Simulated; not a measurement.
**MgNH (triplet): trial inputs and their diagnosis at angle Mg2–N1–H3 = 124.9°**

3 inputs are run for MgNH (triplet) as typed; the log has to tell whether the result can be used and what must change.

Computed with an electronic-structure code, Gaussian basis. Level: the settings change from run to run.

23 further runs of the same task are left out: 14 for a known fault of the program, 5 that didn't finish, 4 set aside as unsound or not needed.

## Step 1: What is computed

The geometry derives from a PBE0/def2-TZVP stationary point (not a proven minimum). One angle is set to the value named; bond lengths are kept.

3 atoms, charge 0, spin multiplicity 3.

Atoms are counted from 1 here; the program's logs count them from 0.

Bond lengths: N1–Mg2 1.882 Å, N1–H3 1.011 Å. Angles: Mg2–N1–H3 124.9°.

## Step 2: Attempt 1

The input, in.yaml:

```yaml
crystal:
  periodic: [false, false, false]
  atoms:
    - {symbol: N, position_ang: [-0.549971, 0.000000, 1.008282]}
    - {symbol: Mg, position_ang: [0.320358, 0.000000, -0.660048]}
    - {symbol: H, position_ang: [-0.082361, 0.000000, 1.904642]}
basis:
  gaussian: {orbitals: 6-31G}
magnetization: {spin_polarized: false, initial_magnetization: 2}
correlation: {method: sc_nevpt2, electrons: all, active_space: {window: {electrons: 5, orbitals: 4}}}
scf: {lower_state_search: off}
```

Started as:

```sh
$ dft run in.yaml --threads 1 --pin off --events-out ev --progress --plain --max-ram 2393MiB
```

Output:

```text
Functional definition: HF
  name "HF"
  cite "Fock, Z. Phys. 61, 126 (1930) doi:10.1007/BF01340294"
  parent pbe
  exchange = exact_x
  correlation = 0
these checks for a lower state are left out or cut short: stability, starts, cluster_reference, orbital_swaps, neighbouring_geometries, increment
297 factors; integrals over basis functions are off by at most 3.0e-4 eV
mean field evaluation 1: about -6924.9786 eV, gradient 1.9e1 eV
mean field evaluation 2: about -6925.0236 eV, gradient 1.9e1 eV
mean field evaluation 4: about -6926.3783 eV, gradient 3.5e0 eV
mean field evaluation 8: about -6926.4781 eV, gradient 3.6e-1 eV
mean field -6926.48009713 eV, -254.5434486328 hartree, gradient 4.4e-6 eV, S^2 2.000000; 0 other end points of the search recorded, 0 dependent functions left out
reference -6926.48009713 eV, -254.5434486328 hartree; 11, 9 occupied and 13, 15 virtual orbitals, 297 factors
Error: 5 electrons in 4 orbitals form no window around the highest filled level of the reference
```

It took 0.15 s on 1 thread of Intel Xeon at 2.60GHz, shared host.

What is wrong: The run stopped with an error. The active window can't be built from these electrons and orbitals. Fix: choose counts that fit the spin, the electrons and the basis.

## Step 3: Attempt 2

The input, in.yaml:

```yaml
crystal:
  periodic: [false, false, false]
  atoms:
    - {symbol: N, position_ang: [-0.549971, 0.000000, 1.008282]}
    - {symbol: Mg, position_ang: [0.320358, 0.000000, -0.660048]}
    - {symbol: H, position_ang: [-0.082361, 0.000000, 1.904642]}
basis:
  gaussian: {orbitals: def2-mTZVP}
magnetization: {spin_polarized: true, initial_magnetization: 2}
hamiltonian: {pseudopotentials: {relativity: none}}
correlation: {method: mp2, electrons: outside_noble_gas}
accuracy: high
multiplicity: 3
output: {forces: true}
```

Same command.

Output:

```text
Error: YAML parse error: error: line 13 column 1: unknown field `multiplicity`, expected one of crystal, accuracy, basis, kpoints, hamiltonian, magnetization, projection, total_charge, correlation, batch, efield, external_charges, scf, relax, neb, saddle, md, ramp, phonons, dielectric, real_time, elastic, magnetic_configurations, gw, evaluate, workflow, output, checkpoint, execution
  --> <input>:13:1
   |
11 | correlation: {method: mp2, electrons: outside_noble_gas}
12 | accuracy: high
13 | multiplicity: 3
   | ^ unknown field `multiplicity`, expected one of crystal, accuracy, basis, kpoints, hamiltonian, magnetization, projection, total_charge, correlation, batch, efield, external_charges, scf, relax, neb, saddle, md, ramp, phonons, dielectric, real_time, elastic, magnetic_configurations, gw, evaluate, workflow, output, checkpoint, execution
14 | output: {forces: true}
   |
```

Run time: 0.03 s. Hardware: 1 thread of Intel Xeon at 2.60GHz, shared host.

Diagnosis: The run was refused. The input holds a key that the program doesn't read here. To mend it, remove it or spell it as the reference does.

## Step 4: Attempt 3

The input, in.yaml:

```yaml
crystal:
  periodic: [false, false, false]
  atoms:
    - {symbol: N, position_ang: [0.620358, 0.000000, -0.660048]}
    - {symbol: Mg, position_ang: [0.320358, 0.000000, -0.660048]}
    - {symbol: H, position_ang: [-0.082361, 0.000000, 1.904642]}
basis:
  gaussian: {orbitals: STO-3G}
magnetization: {spin_polarized: false, initial_magnetization: 2}
correlation: {method: ccsdt, electrons: outside_noble_gas}
scf: {lower_state_search: off}
```

Launched as before.

Output:

```text
Functional definition: HF
  name "HF"
  cite "Fock, Z. Phys. 61, 126 (1930) doi:10.1007/BF01340294"
  parent pbe
  exchange = exact_x
  correlation = 0
these checks for a lower state are left out or cut short: stability, starts, cluster_reference, orbital_swaps, neighbouring_geometries, increment
251 factors; integrals over basis functions are off by at most 1.2e-7 eV
mean field evaluation 1: about -5738.1048 eV, gradient 7.6e1 eV
mean field evaluation 2: about -5740.6127 eV, gradient 7.5e1 eV
mean field evaluation 4: about -5758.5190 eV, gradient 6.9e0 eV
mean field evaluation 8: about -5759.0486 eV, gradient 1.5e0 eV
mean field evaluation 16: about -5759.1236 eV, gradient 3.4e0 eV
mean field evaluation 32: about -5759.2765 eV, gradient 2.1e-6 eV
mean field -5759.27647436 eV, -211.6495066550 hartree, gradient 2.1e-6 eV, S^2 2.000000; 0 other end points of the search recorded, 0 dependent functions left out
6 core orbitals not correlated: weight in the atoms' cores, before any rotation towards them, 0.927 or more for the frozen orbitals, at most 0.022 for the correlated occupied ones
reference -5759.27647436 eV, -211.6495066550 hartree; 5, 3 occupied and 4, 6 virtual orbitals, 251 factors
second order -1.02255782 eV of doubles, -0.03840537 eV of singles
cycle   1  -1.38629811 eV  change   -3.2e-1 eV  update   5.9e-2
cycle   2  -1.60942568 eV  change   -2.2e-1 eV  update   3.0e-2
cycle   3  -1.64706450 eV  change   -3.8e-2 eV  update   1.2e-2
cycle   4  -1.65772285 eV  change   -1.1e-2 eV  update   4.6e-3
cycle   5  -1.65887080 eV  change   -1.1e-3 eV  update   2.9e-3
cycle   6  -1.66114166 eV  change   -2.3e-3 eV  update   1.4e-3
cycle   7  -1.66209347 eV  change   -9.5e-4 eV  update   7.9e-4
cycle   8  -1.66130663 eV  change    7.9e-4 eV  update   3.9e-4
cycle   9  -1.66179298 eV  change   -4.9e-4 eV  update   1.6e-4
cycle  10  -1.66167170 eV  change    1.2e-4 eV  update   7.3e-5
cycle  11  -1.66167530 eV  change   -3.6e-6 eV  update   3.7e-5
cycle  12  -1.66168744 eV  change   -1.2e-5 eV  update   2.1e-5
cycle  13  -1.66168492 eV  change    2.5e-6 eV  update   1.0e-5
cycle  14  -1.66168184 eV  change    3.1e-6 eV  update   5.6e-6
cycle  15  -1.66168436 eV  change   -2.5e-6 eV  update   2.8e-6
cycle  16  -1.66168360 eV  change    7.6e-7 eV  update   1.5e-6
cycle  17  -1.66168391 eV  change   -3.1e-7 eV  update   6.9e-7
Total energy: -5760.93815827 eV, -211.7105724124 hartree
Checks for a lower state left out: stability, starts, cluster_reference, orbital_swaps, neighbouring_geometries, increment
```

It took 0.6 s on 1 thread of Intel Xeon at 2.60GHz, shared host.

What is wrong: The run converged, which proves nothing about the input. One atom lies on top of another. The shortest distance is 0.30 Å, against 1.01 Å in the geometry of step 1. Its energy belongs to another geometry. Fix: restore its position.

## Step 5: Summary

| attempt | level | ended | cause | time |
| --- | --- | --- | --- | --- |
| 1 | NEVPT2(5,4)/6-31G | stopped by an error | the active window can't be built from these electrons and orbitals | 0.15 s |
| 2 | MP2 on UHF/def2-mTZVP | refused | the input holds a key that the program doesn't read here | 0.03 s |
| 3 | CCSDT on ROHF/STO-3G | converged | one atom lies on top of another | 0.6 s |

1 stopped by an error, 1 refused, 1 converged. The input that converges on a wrong geometry or spin is the dangerous one: no error points at it, so geometry and ⟨S²⟩ have to be checked.
